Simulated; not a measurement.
CdO:
```yaml
crystal:
  lattice:
    - [0.00000, 2.34539, 2.34539]
    - [2.34539, 0.00000, 2.34539]
    - [2.34539, 2.34539, 0.00000]
  atoms:
    - { symbol: Cd, position: [0.00000, 0.00000, 0.00000] }
    - { symbol: O, position: [0.50000, 0.50000, 0.50000] }
```

Relaxed with PBEsol.

Problem. Which orbitals make up the states near the Fermi level at the PBEsol level (PAW)?

Solution. Within 0.5 eV of the Fermi level: O 2p 84 %, Cd 4d 13 %. Projections are on Löwdin-orthogonalised atomic valence shells; empty p or d shells of many metals are not among them.

Problem. Tabulate the density of states.

Solution. States/eV per cell of 2 atoms, in 0.25 eV bins, energy from the Fermi level.

| E (eV) | total | Cd 4d | O 2p | Cd 5s |
|---|---|---|---|---|
| -7.85 | 0.00 | 0.00 | 0.00 | 0.00 |
| -7.60 | 0.59 | 0.42 | 0.11 | 0.06 |
| -7.35 | 2.97 | 2.34 | 0.46 | 0.16 |
| -7.10 | 9.19 | 8.04 | 0.99 | 0.11 |
| -6.85 | 7.38 | 6.63 | 0.68 | 0.03 |
| -6.60 | 3.44 | 3.17 | 0.24 | 0.01 |
| -6.35 | 4.70 | 4.56 | 0.11 | 0.00 |
| -6.10 | 10.40 | 10.21 | 0.10 | 0.00 |
| -5.85 | 1.32 | 1.21 | 0.03 | 0.00 |
| -5.60 | 0.02 | 0.02 | 0.00 | 0.00 |
| -5.35 | 0.00 | 0.00 | 0.00 | 0.00 |
| -5.10 | 0.00 | 0.00 | 0.00 | 0.00 |
| -4.85 | 0.00 | 0.00 | 0.00 | 0.00 |
| -4.60 | 0.00 | 0.00 | 0.00 | 0.00 |
| -4.35 | 0.05 | 0.00 | 0.04 | 0.00 |
| -4.10 | 0.17 | 0.02 | 0.13 | 0.00 |
| -3.85 | 1.79 | 0.41 | 0.99 | 0.33 |
| -3.60 | 3.25 | 0.61 | 1.88 | 0.62 |
| -3.35 | 1.96 | 0.33 | 1.12 | 0.39 |
| -3.10 | 0.47 | 0.05 | 0.26 | 0.11 |
| -2.85 | 0.74 | 0.07 | 0.54 | 0.08 |
| -2.60 | 0.99 | 0.08 | 0.81 | 0.05 |
| -2.35 | 1.14 | 0.08 | 0.97 | 0.02 |
| -2.10 | 1.27 | 0.10 | 1.09 | 0.02 |
| -1.85 | 1.57 | 0.14 | 1.33 | 0.04 |
| -1.60 | 1.85 | 0.16 | 1.59 | 0.03 |
| -1.35 | 1.91 | 0.16 | 1.66 | 0.03 |
| -1.10 | 1.59 | 0.17 | 1.35 | 0.02 |
| -0.85 | 1.49 | 0.18 | 1.26 | 0.01 |
| -0.60 | 1.46 | 0.19 | 1.23 | 0.01 |
| -0.35 | 1.45 | 0.20 | 1.22 | 0.00 |
| -0.10 | 0.85 | 0.12 | 0.72 | 0.00 |
| 0.15 | 0.01 | 0.00 | 0.00 | 0.01 |
| 0.40 | 0.02 | 0.00 | 0.01 | 0.01 |
| 0.65 | 0.02 | 0.00 | 0.01 | 0.01 |
| 0.90 | 0.03 | 0.00 | 0.01 | 0.01 |
| 1.15 | 0.04 | 0.00 | 0.02 | 0.02 |
| 1.40 | 0.05 | 0.00 | 0.02 | 0.02 |
| 1.65 | 0.06 | 0.00 | 0.02 | 0.03 |
| 1.90 | 0.08 | 0.00 | 0.03 | 0.04 |
| 2.15 | 0.09 | 0.00 | 0.04 | 0.04 |
| 2.40 | 0.11 | 0.00 | 0.04 | 0.05 |
| 2.65 | 0.13 | 0.00 | 0.05 | 0.06 |
| 2.90 | 0.16 | 0.00 | 0.06 | 0.07 |
| 3.15 | 0.18 | 0.00 | 0.07 | 0.09 |
| 3.40 | 0.22 | 0.00 | 0.08 | 0.11 |
| 3.65 | 0.26 | 0.00 | 0.09 | 0.13 |
| 3.90 | 0.38 | 0.00 | 0.10 | 0.21 |
| 4.15 | 0.60 | 0.00 | 0.14 | 0.35 |
| 4.40 | 0.74 | 0.00 | 0.15 | 0.41 |
| 4.65 | 0.72 | 0.00 | 0.15 | 0.40 |

Space group Fm-3m (rock salt). The PBEsol relaxation kept the symmetry of its start. The measured gap is 0.84 eV (lower of two indirect gaps; 0 K or low temperature; 100 K; as given in E. Menéndez-Proupin, G. Gutiérrez, E. Palmero et al., Physical Review B (2004), arXiv:cond-mat/0405700), which this level misses. Spin–orbit coupling is left out wherever it is not named.

Potentials: the earlier of the program's two PAW sets. The files were generated under PBE; for other functionals the program regenerates the frozen cores, and for LDA and PBEsol the local potential too.
